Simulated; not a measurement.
# BNH (quartet): one geometry, many settings at distance B1–H3 = 4.040 Å

Aim: run BNH (quartet) at one geometry under a spread of methods and options, and see what each costs and gives.

Computed with an electronic-structure code, Gaussian basis. Level: the settings change from run to run.

17 further runs of the same task are left out: 12 that didn't finish, 5 set aside as unsound or not needed.

## 1. The system

The geometry derives from a PBE0/def2-TZVP stationary point (not a proven minimum). One bond is set to the value named and the two fragments are kept rigid.

3 atoms, charge 0, spin multiplicity 4.

Atoms are counted from 1 here; the program's logs count them from 0.

Bond lengths: B1–N2 1.503 Å.

## 2. MRCISD+Q(relaxed)(5,7)/STO-3G

File in.yaml:

```yaml
crystal:
  periodic: [false, false, false]
  atoms:
    - {symbol: B, position_ang: [0.000000, -0.273023, 0.705682]}
    - {symbol: N, position_ang: [0.000000, -0.000370, -0.772307]}
    - {symbol: H, position_ang: [0.000000, 2.933543, 3.163228]}
basis:
  gaussian: {orbitals: STO-3G}
magnetization: {spin_polarized: false, initial_magnetization: 3}
correlation: {method: fic_mrcisd_q_relaxed, electrons: valence, active_space: {window: {electrons: 5, orbitals: 7}, states: [{multiplicity: 4, weights: [1, 1]}]}}
```

Command:

```bash
> dft run in.yaml --threads 1 --pin off --events-out ev --progress --plain --max-ram 2393MiB
```

Output, cut to the lines that bear on the results:

```text
Functional definition: HF
  name "HF"
  cite "Fock, Z. Phys. 61, 126 (1930) doi:10.1007/BF01340294"
  parent pbe
[...]
163 factors; integrals over basis functions are off by at most 2.4e-8 eV
[...]
mean field -2133.02333815 eV, -78.3871618619 hartree, gradient 1.6e-6 eV, S^2 3.750000; 10 other end points of the search recorded, 0 dependent functions left out
reference -2133.02333815 eV, -78.3871618619 hartree; 8, 5 occupied and 3, 6 virtual orbitals, 163 factors
state -2134.54521040 eV, -78.4430896354 hartree
state -2134.54516072 eV, -78.4430878097 hartree
contracted CI cycle   1: correlation 0.00000000 eV, 0.0000000000 hartree, residual 7.37e0 eV
contracted CI cycle   2: correlation -1.34432597 eV, -0.0494030682 hartree, residual 2.26e0 eV
contracted CI cycle   3: correlation -1.49786143 eV, -0.0550453921 hartree, residual 1.54e0 eV
contracted CI cycle   4: correlation -1.56807667 eV, -0.0576257548 hartree, residual 9.76e-1 eV
contracted CI cycle   5: correlation -1.60714838 eV, -0.0590616137 hartree, residual 6.44e-1 eV
contracted CI cycle   6: correlation -1.62103147 eV, -0.0595718077 hartree, residual 3.92e-1 eV
contracted CI cycle   7: correlation -1.62542202 eV, -0.0597331576 hartree, residual 1.49e-1 eV
contracted CI cycle   8: correlation -1.62596570 eV, -0.0597531374 hartree, residual 7.68e-2 eV
contracted CI cycle   9: correlation -1.62606683 eV, -0.0597568538 hartree, residual 4.35e-2 eV
[...]
contracted CI cycle  15: correlation -1.62612350 eV, -0.0597589365 hartree, residual 7.23e-4 eV
state -2134.54521040 eV, -78.4430896354 hartree; corrected -2136.33464326 eV, -78.5088500800 hartree
contracted CI cycle   1: correlation 0.00000000 eV, 0.0000000000 hartree, residual 7.37e0 eV
contracted CI cycle   2: correlation -1.34421797 eV, -0.0493990994 hartree, residual 2.26e0 eV
contracted CI cycle   3: correlation -1.49756728 eV, -0.0550345825 hartree, residual 1.54e0 eV
contracted CI cycle   4: correlation -1.56755984 eV, -0.0576067615 hartree, residual 9.74e-1 eV
contracted CI cycle   5: correlation -1.60644164 eV, -0.0590356415 hartree, residual 6.42e-1 eV
contracted CI cycle   6: correlation -1.62026129 eV, -0.0595435040 hartree, residual 3.91e-1 eV
contracted CI cycle   7: correlation -1.62462973 eV, -0.0597040414 hartree, residual 1.48e-1 eV
contracted CI cycle   8: correlation -1.62516618 eV, -0.0597237555 hartree, residual 7.78e-2 eV
contracted CI cycle   9: correlation -1.62527060 eV, -0.0597275930 hartree, residual 4.36e-2 eV
contracted CI cycle  10: correlation -1.62531504 eV, -0.0597292260 hartree, residual 1.97e-2 eV
contracted CI cycle  11: correlation -1.62532534 eV, -0.0597296045 hartree, residual 9.25e-3 eV
contracted CI cycle  12: correlation -1.62532696 eV, -0.0597296639 hartree, residual 5.07e-3 eV
contracted CI cycle  13: correlation -1.62532764 eV, -0.0597296892 hartree, residual 2.26e-3 eV
contracted CI cycle  14: correlation -1.62532779 eV, -0.0597296947 hartree, residual 1.19e-3 eV
state -2134.54516072 eV, -78.4430878097 hartree; corrected -2136.33319594 eV, -78.5087968920 hartree
Total energy: -2136.33391960 eV, -78.5088234860 hartree
```

Wall time 1.3 s (1 thread of Arm Neoverse V1, shared host).

From the report: 115 determinants; active occupations (of the averaged states) 1.37, 1.37, 1.00, 1.00, 0.13, 0.13, 0.00.

## 3. CASSCF(3,5)/def2-mTZVP

File in.yaml:

```yaml
crystal:
  periodic: [false, false, false]
  atoms:
    - {symbol: B, position_ang: [0.000000, -0.273023, 0.705682]}
    - {symbol: N, position_ang: [0.000000, -0.000370, -0.772307]}
    - {symbol: H, position_ang: [0.000000, 2.933543, 3.163228]}
basis:
  gaussian: {orbitals: def2-mTZVP}
magnetization: {spin_polarized: false, initial_magnetization: 3}
hamiltonian: {pseudopotentials: {relativity: scalar}}
correlation: {active_space: {window: {electrons: 3, orbitals: 5}}}
```

Launched as before.

Output, cut to the lines that bear on the results:

```text
Functional definition: HF
  name "HF"
  cite "Fock, Z. Phys. 61, 126 (1930) doi:10.1007/BF01340294"
  parent pbe
[...]
367 factors; integrals over basis functions are off by at most 8.6e-4 eV
[...]
mean field -2163.95222992 eV, -79.5237776701 hartree, gradient 2.9e-6 eV, S^2 3.750000; 14 other end points of the search recorded, 0 dependent functions left out
reference -2163.95222992 eV, -79.5237776701 hartree; 8, 5 occupied and 33, 36 virtual orbitals, 367 factors
state -2164.12433862 eV, -79.5301025480 hartree
Total energy: -2164.12433862 eV, -79.5301025480 hartree
Relativity: scalar
```

Run time: 4 s. Hardware: 1 thread of Arm Neoverse V1, shared host.

From the report: 10 determinants; active occupations 1.00, 1.00, 1.00, 0.00, 0.00.

## 4. BCCD on ROHF/6-31G

File in.yaml:

```yaml
crystal:
  periodic: [false, false, false]
  atoms:
    - {symbol: B, position_ang: [0.000000, -0.273023, 0.705682]}
    - {symbol: N, position_ang: [0.000000, -0.000370, -0.772307]}
    - {symbol: H, position_ang: [0.000000, 2.933543, 3.163228]}
basis:
  gaussian: {orbitals: 6-31G}
magnetization: {spin_polarized: false, initial_magnetization: 3}
correlation: {method: bccd, electrons: valence, diis_vectors: 1}
output: {forces: true}
```

Same command.

Output, cut to the lines that bear on the results:

```text
Functional definition: HF
  name "HF"
  cite "Fock, Z. Phys. 61, 126 (1930) doi:10.1007/BF01340294"
  parent pbe
[...]
290 factors; integrals over basis functions are off by at most 2.1e-4 eV
[...]
mean field -2161.48135352 eV, -79.4329746373 hartree, gradient 5.8e-6 eV, S^2 3.750000; 17 other end points of the search recorded, 0 dependent functions left out
[...]
determinant -2161.48135352 eV, -79.4329746373 hartree, with singles and doubles -2164.76524220 eV, -79.5536553202 hartree
determinant -2161.11871140 eV, -79.4196477850 hartree, with singles and doubles -2165.51384413 eV, -79.5811659339 hartree
determinant -2161.11849890 eV, -79.4196399758 hartree, with singles and doubles -2165.51367863 eV, -79.5811598517 hartree
determinant -2158.58009880 eV, -79.3263554926 hartree, with singles and doubles -2163.52695171 eV, -79.5081489841 hartree
[...]
2 core orbitals not correlated: weight in the atoms' cores, before any rotation towards them, 1.000 or more for the frozen orbitals, at most 0.000 for the correlated occupied ones
reference -2161.11849890 eV, -79.4196399758 hartree; 6, 3 occupied and 12, 15 virtual orbitals, 290 factors
second order -3.99038434 eV of doubles, -0.04356465 eV of singles
cycle   1  -4.32145591 eV  change    8.3e-2 eV  update   5.2e-2
[...]
cycle  35  -4.33545294 eV  change   -6.6e-7 eV  update   1.1e-6
WARN: the results are in doubt because among natural orbitals full CI differs from the method by -0.232 eV
[...]
Total energy: -2165.45395184 eV, -79.5789649326 hartree
Atom 0 at     0.000000    -0.273023     0.705682 Å, force    -0.000000     0.791777    -4.311097 eV/Å
Atom 1 at     0.000000    -0.000370    -0.772307 Å, force    -0.000000    -0.794093     4.309761 eV/Å
Atom 2 at     0.000000     2.933543     3.163228 Å, force     0.000000     0.002316     0.001336 eV/Å
Dipole moment:     0.000000    -0.072339     0.395424 e Å
In doubt: among natural orbitals full CI differs from the method by -0.232 eV
```

Wall time 1.9 s (1 thread of Arm Neoverse V1, shared host).

From the report: correlation -4.3355 eV; largest double amplitude 0.13. The program marks this result as in doubt; its last lines say why.

## 5. CASSCF(13,9)/cc-pVDZ

in.yaml, as its differences from that of step 4:

```diff
@@ -7,5 +7,6 @@
 basis:
-  gaussian: {orbitals: 6-31G}
+  gaussian: {orbitals: cc-pVDZ}
 magnetization: {spin_polarized: false, initial_magnetization: 3}
-correlation: {method: bccd, electrons: valence, diis_vectors: 1}
-output: {forces: true}
+correlation: {active_space: {window: {electrons: 13, orbitals: 9}}}
+accuracy: high
+scf: {lower_state_search: full}
```

Launched as before.

Output, cut to the lines that bear on the results:

```text
Functional definition: HF
  name "HF"
  cite "Fock, Z. Phys. 61, 126 (1930) doi:10.1007/BF01340294"
  parent pbe
[...]
617 factors; integrals over basis functions are off by at most 2.9e-9 eV
[...]
mean field -2162.57044083 eV, -79.4729978576 hartree, gradient 3.1e-8 eV, S^2 3.750000; 16 other end points of the search recorded, 0 dependent functions left out
reference -2162.57044083 eV, -79.4729978576 hartree; 8, 5 occupied and 25, 28 virtual orbitals, 617 factors
state -2163.43969513 eV, -79.5049423639 hartree
Total energy: -2163.43969513 eV, -79.5049423639 hartree
```

Wall time 9.5 s (1 thread of Arm Neoverse V1, shared host).

From the report: 1,134 determinants; active occupations 2.00, 2.00, 2.00, 1.96, 1.85, 1.03, 1.00, 1.00, 0.16.

## 6. MP2 on UHF/6-31G

File in.yaml:

```yaml
crystal:
  periodic: [false, false, false]
  atoms:
    - {symbol: B, position_ang: [0.000000, -0.273023, 0.705682]}
    - {symbol: N, position_ang: [0.000000, -0.000370, -0.772307]}
    - {symbol: H, position_ang: [0.000000, 2.933543, 3.163228]}
basis:
  gaussian: {orbitals: 6-31G}
magnetization: {spin_polarized: true, initial_magnetization: 3}
correlation: {method: mp2, electrons: all}
output: {forces: true}
```

Launched as before.

Output, cut to the lines that bear on the results:

```text
Functional definition: HF
  name "HF"
  cite "Fock, Z. Phys. 61, 126 (1930) doi:10.1007/BF01340294"
  parent pbe
[...]
290 factors; integrals over basis functions are off by at most 2.1e-4 eV
[...]
mean field -2161.80855598 eV, -79.4449991059 hartree, gradient 3.4e-6 eV, S^2 4.124648; 17 other end points of the search recorded, 0 dependent functions left out
reference -2161.80855598 eV, -79.4449991059 hartree; 8, 5 occupied and 12, 15 virtual orbitals, 290 factors
second order -2.33559340 eV of doubles, -0.00000000 eV of singles
[...]
Total energy: -2164.14414939 eV, -79.5308305804 hartree
Atom 0 at     0.000000    -0.273023     0.705682 Å, force    -0.000000     0.234297    -1.243170 eV/Å
Atom 1 at     0.000000    -0.000370    -0.772307 Å, force     0.000000    -0.229051     1.247707 eV/Å
Atom 2 at     0.000000     2.933543     3.163228 Å, force    -0.000000    -0.005245    -0.004536 eV/Å
Dipole moment:    -0.000000    -0.261650     0.105020 e Å
```

Run time: 0.54 s. Hardware: 1 thread of Arm Neoverse V1, shared host.

From the report: ⟨S²⟩ of the determinant 4.125 (pure quartet: 3.75).

## 7. BCCD(T) on UHF/6-31++G**

in.yaml, as its differences from that of step 6:

```diff
@@ -7,5 +7,4 @@
 basis:
-  gaussian: {orbitals: 6-31G}
+  gaussian: {orbitals: "6-31++G**"}
 magnetization: {spin_polarized: true, initial_magnetization: 3}
-correlation: {method: mp2, electrons: all}
-output: {forces: true}
+correlation: {method: bccd_t, electrons: all, diis_vectors: 2}
```

The command is unchanged.

Output, cut to the lines that bear on the results:

```text
Functional definition: HF
  name "HF"
  cite "Fock, Z. Phys. 61, 126 (1930) doi:10.1007/BF01340294"
  parent pbe
[...]
395 factors; integrals over basis functions are off by at most 6.7e-4 eV
[...]
mean field -2162.74431989 eV, -79.4793877952 hartree, gradient 3.8e-6 eV, S^2 4.087951; 24 other end points of the search recorded, 0 dependent functions left out
determinant -2162.74431989 eV, -79.4793877952 hartree, with singles and doubles -2167.91135101 eV, -79.6692726864 hartree
determinant -2162.73907503 eV, -79.4791950501 hartree, with singles and doubles -2167.90895271 eV, -79.6691845505 hartree
determinant -2162.58898830 eV, -79.4736794644 hartree, with singles and doubles -2167.84382093 eV, -79.6667910018 hartree
determinant -2162.15710566 eV, -79.4578080701 hartree, with singles and doubles -2168.17118422 eV, -79.6788213808 hartree
[...]
determinant -2162.15710566 eV, -79.4578080701 hartree, with singles and doubles -2168.24498474 eV, -79.6815334998 hartree
determinant -2162.13624620 eV, -79.4570414993 hartree, with singles and doubles -2168.26752996 eV, -79.6823620216 hartree
determinant -2162.13576012 eV, -79.4570236361 hartree, with singles and doubles -2168.26730705 eV, -79.6823538296 hartree
determinant -2162.09571347 eV, -79.4555519487 hartree, with singles and doubles -2168.26164739 eV, -79.6821458411 hartree
determinant -2162.09509992 eV, -79.4555294012 hartree, with singles and doubles -2168.26155849 eV, -79.6821425742 hartree
reference -2162.09571925 eV, -79.4555521614 hartree; 8, 5 occupied and 36, 39 virtual orbitals, 395 factors
second order -5.64617011 eV of doubles, -0.00000000 eV of singles
cycle   1  -5.70333874 eV  change   -5.7e-2 eV  update   1.2e-1
[...]
cycle  25  -6.10180578 eV  change   -8.7e-6 eV  update   8.9e-6
perturbative correction -0.40871229 eV, -0.0150198996 hartree
Total energy: -2168.60623732 eV, -79.6948092874 hartree
```

It took 24 s on 1 thread of Arm Neoverse V1, shared host.

From the report: ⟨S²⟩ of the determinant 3.775 (pure quartet: 3.75); correlation -6.5105 eV; largest double amplitude 0.06.

## 8. The runs in one table

Where basis and cores are those of an earlier FCI/6-31G run (-2165.8463 eV), and the state is the same kind, the miss against it is given. † marks a result that the program doubts.

```
                                                 level  correlated  functions  energy (eV)  from FCI (meV)    time
MRCISD+Q(relaxed)(5,7)/STO-3G (mean of several states)     valence         11   -2136.3339                   1.3 s
               CASSCF(3,5)/def2-mTZVP (relativity set)                     41   -2164.1243                     4 s
                                  BCCD on ROHF/6-31G †     valence         20   -2165.4540           392.4   1.9 s
                                  CASSCF(13,9)/cc-pVDZ                     33   -2163.4397                   9.5 s
                                      MP2 on UHF/6-31G         all         20   -2164.1441                  0.54 s
                              BCCD(T) on UHF/6-31++G**         all         44   -2168.6062                    24 s
```

## 9. Summary of results

| quantity | value |
| --- | --- |
| runs | 6 |
| quickest | MP2 on UHF/6-31G, 0.54 s |
| slowest | BCCD(T) on UHF/6-31++G**, 24 s |

In words: Total energies in different bases, with other cores or another treatment of relativity can't be set against each other. BCCD(T) on UHF/6-31++G** took 44 times as long as MP2 on UHF/6-31G; the jobs differ in more than the method.
